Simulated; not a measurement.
# BH₃ (triplet): one geometry, many settings at distance B1–H3 = 1.473 Å, part 2 of 2

Gaussian basis; the settings change from run to run. Earlier steps stand in the parts before.

## Step 5: CCSDT(Q)/B on UHF/cc-pVDZ

Contents of in.yaml:

```yaml
crystal:
  periodic: [false, false, false]
  atoms:
    - {symbol: B, position_ang: [-0.127636, 0.000010, 0.072515]}
    - {symbol: H, position_ang: [0.298674, 0.539088, -1.008424]}
    - {symbol: H, position_ang: [0.771741, -0.000061, 1.239069]}
    - {symbol: H, position_ang: [0.298591, -0.539133, -1.008425]}
basis:
  gaussian: {orbitals: cc-pVDZ}
magnetization: {spin_polarized: true, initial_magnetization: 2}
correlation: {method: ccsdt_q_b, electrons: outside_noble_gas}
output: {forces: true}
```

On the command line:

```sh
$ dft run in.yaml --threads 1 --pin off --events-out ev --progress --plain --max-ram 2393MiB
```

The program printed:

```text
Functional definition: HF
  name "HF"
  cite "Fock, Z. Phys. 61, 126 (1930) doi:10.1007/BF01340294"
  parent pbe
  exchange = exact_x
  correlation = 0
532 factors; integrals over basis functions are off by at most 2.0e-7 eV
mean field evaluation 1: about -712.9274 eV, gradient 8.3e0 eV
mean field evaluation 2: about -712.9283 eV, gradient 8.3e0 eV
mean field evaluation 4: about -713.8795 eV, gradient 9.8e-1 eV
mean field evaluation 8: about -713.9163 eV, gradient 1.0e-3 eV
mean field evaluation 16: about -713.9114 eV, gradient 2.8e-1 eV
mean field -713.91624533 eV, -26.2359381060 hartree, gradient 4.3e-6 eV, S^2 2.009619; 0 other end points of the search recorded, 0 dependent functions left out
1 core orbitals not correlated: weight in the atoms' cores, before any rotation towards them, 1.000 or more for the frozen orbitals, at most 0.000 for the correlated occupied ones
reference -713.91624533 eV, -26.2359381060 hartree; 4, 2 occupied and 24, 26 virtual orbitals, 532 factors
second order -2.34527326 eV of doubles, -0.00000000 eV of singles
cycle   1  -2.79824835 eV  change   -4.5e-1 eV  update   5.3e-2
cycle   2  -3.03926024 eV  change   -2.4e-1 eV  update   2.3e-2
cycle   3  -3.05476572 eV  change   -1.6e-2 eV  update   7.2e-3
cycle   4  -3.05862132 eV  change   -3.9e-3 eV  update   3.2e-3
cycle   5  -3.05763484 eV  change    9.9e-4 eV  update   1.4e-3
cycle   6  -3.05804129 eV  change   -4.1e-4 eV  update   5.1e-4
cycle   7  -3.05842358 eV  change   -3.8e-4 eV  update   2.2e-4
cycle   8  -3.05833331 eV  change    9.0e-5 eV  update   8.8e-5
cycle   9  -3.05830518 eV  change    2.8e-5 eV  update   3.3e-5
cycle  10  -3.05832169 eV  change   -1.7e-5 eV  update   1.4e-5
cycle  11  -3.05832783 eV  change   -6.1e-6 eV  update   6.6e-6
cycle  12  -3.05832658 eV  change    1.2e-6 eV  update   3.2e-6
cycle  13  -3.05832309 eV  change    3.5e-6 eV  update   1.3e-6
cycle  14  -3.05832314 eV  change   -5.3e-8 eV  update   5.0e-7
perturbative correction -0.00140475 eV, -0.0000516235 hartree
the calculation of the forces begins
Total energy: -716.97597321 eV, -26.3483810318 hartree
Atom 0 at    -0.127636     0.000010     0.072515 Å, force     1.716187    -0.000135     3.301947 eV/Å
Atom 1 at     0.298674     0.539088    -1.008424 Å, force     0.165295     0.239350    -0.237527 eV/Å
Atom 2 at     0.771741    -0.000061     1.239069 Å, force    -2.046741     0.000161    -2.826892 eV/Å
Atom 3 at     0.298591    -0.539133    -1.008425 Å, force     0.165258    -0.239375    -0.237528 eV/Å
Dipole moment:     0.140823    -0.000011    -0.324958 e Å
```

It took 14 s on 1 thread of Arm Neoverse V2, shared host; peak memory 0.31 GiB.

From the report: ⟨S²⟩ of the determinant 2.010 (pure triplet: 2.00); correlation -3.0597 eV; T1 0.012; largest double amplitude 0.04.

## Step 6: CCSDT on UHF/cc-pVDZ

Edit in.yaml of step 5 so:

```diff
@@ -10,3 +10,4 @@
 magnetization: {spin_polarized: true, initial_magnetization: 2}
-correlation: {method: ccsdt_q_b, electrons: outside_noble_gas}
+correlation: {method: ccsdt, electrons: all}
+accuracy: high
 output: {forces: true}
```

Launched as before.

The program printed:

```text
Functional definition: HF
  name "HF"
  cite "Fock, Z. Phys. 61, 126 (1930) doi:10.1007/BF01340294"
  parent pbe
  exchange = exact_x
  correlation = 0
606 factors; integrals over basis functions are off by at most 2.6e-9 eV
mean field evaluation 1: about -712.9274 eV, gradient 8.3e0 eV
mean field evaluation 2: about -712.9283 eV, gradient 8.3e0 eV
mean field evaluation 4: about -713.8795 eV, gradient 9.8e-1 eV
mean field evaluation 8: about -713.9163 eV, gradient 1.0e-3 eV
mean field evaluation 16: about -713.8786 eV, gradient 9.8e-1 eV
mean field -713.91624535 eV, -26.2359381067 hartree, gradient 1.9e-8 eV, S^2 2.009619; 0 other end points of the search recorded, 0 dependent functions left out
reference -713.91624535 eV, -26.2359381067 hartree; 5, 3 occupied and 24, 26 virtual orbitals, 606 factors
second order -2.38733087 eV of doubles, -0.00000000 eV of singles
cycle   1  -2.83921390 eV  change   -4.5e-1 eV  update   5.3e-2
cycle   2  -3.08045020 eV  change   -2.4e-1 eV  update   2.3e-2
cycle   3  -3.09546631 eV  change   -1.5e-2 eV  update   7.1e-3
cycle   4  -3.09943936 eV  change   -4.0e-3 eV  update   3.3e-3
cycle   5  -3.09849458 eV  change    9.4e-4 eV  update   1.4e-3
cycle   6  -3.09887111 eV  change   -3.8e-4 eV  update   5.1e-4
cycle   7  -3.09925843 eV  change   -3.9e-4 eV  update   2.2e-4
cycle   8  -3.09917266 eV  change    8.6e-5 eV  update   8.9e-5
cycle   9  -3.09914175 eV  change    3.1e-5 eV  update   3.3e-5
cycle  10  -3.09915873 eV  change   -1.7e-5 eV  update   1.4e-5
cycle  11  -3.09916474 eV  change   -6.0e-6 eV  update   6.6e-6
cycle  12  -3.09916353 eV  change    1.2e-6 eV  update   3.2e-6
cycle  13  -3.09916001 eV  change    3.5e-6 eV  update   1.3e-6
cycle  14  -3.09916005 eV  change   -3.7e-8 eV  update   5.1e-7
cycle  15  -3.09916050 eV  change   -4.5e-7 eV  update   2.0e-7
cycle  16  -3.09916065 eV  change   -1.5e-7 eV  update   8.1e-8
cycle  17  -3.09916067 eV  change   -2.2e-8 eV  update   3.7e-8
cycle  18  -3.09916064 eV  change    3.1e-8 eV  update   2.0e-8
cycle  19  -3.09916064 eV  change   9.4e-10 eV  update   2.0e-8
cycle  20  -3.09916064 eV  change   4.9e-10 eV  update   9.6e-9
cycle  21  -3.09916064 eV  change    3.7e-9 eV  update   4.4e-9
cycle  22  -3.09916064 eV  change    1.2e-9 eV  update   1.7e-9
cycle  23  -3.09916064 eV  change   2.2e-10 eV  update  6.0e-10
the calculation of the forces begins
Total energy: -717.01540598 eV, -26.3498301594 hartree
Atom 0 at    -0.127636     0.000010     0.072515 Å, force     1.738196    -0.000137     3.279717 eV/Å
Atom 1 at     0.298674     0.539088    -1.008424 Å, force     0.158714     0.234320    -0.220525 eV/Å
Atom 2 at     0.771741    -0.000061     1.239069 Å, force    -2.055589     0.000161    -2.838666 eV/Å
Atom 3 at     0.298591    -0.539133    -1.008425 Å, force     0.158678    -0.234344    -0.220526 eV/Å
Dipole moment:     0.141016    -0.000011    -0.325155 e Å
```

Run time: 19 s. Hardware: 1 thread of Arm Neoverse V2, shared host; peak memory 0.32 GiB.

From the report: ⟨S²⟩ of the determinant 2.010 (pure triplet: 2.00); correlation -3.0992 eV; T1 0.011; largest double amplitude 0.04.

## Step 7: All runs side by side

Where basis and cores are those of an earlier FCI/cc-pVDZ run (-716.9760 eV), and the state is the same kind, the miss against it is given.

```csv
level,correlated,functions,energy (eV),from FCI (meV),time
CCSDTQ on ROHF/STO-3G,outside noble gas,8,-704.3191,,3.2 s
"MP2 on UHF/def2-SVP (beside a point charge, relativity set)",all,29,-715.8854,,0.15 s
"MRCISD+Q(relaxed)(2,4)/def2-mTZVP (mean of several states, relativity set)",outside noble gas,28,-711.9083,,1.3 s
CCSDT(Q)/B on UHF/cc-pVDZ,outside noble gas,29,-716.9760,0.1,14 s
CCSDT on UHF/cc-pVDZ,all,29,-717.0154,,19 s
```

## Step 8: Outcome

What follows sums up all 2 parts.

```
quantity                                                                value
    runs                                                                    5
quickest  MP2 on UHF/def2-SVP (beside a point charge, relativity set), 0.15 s
 slowest                                           CCSDT on UHF/cc-pVDZ, 19 s
```

What this shows: Total energies in different bases, with other cores or another treatment of relativity can't be set against each other. CCSDT on UHF/cc-pVDZ took 124 times as long as MP2 on UHF/def2-SVP (beside a point charge, relativity set); the jobs differ in more than the method.
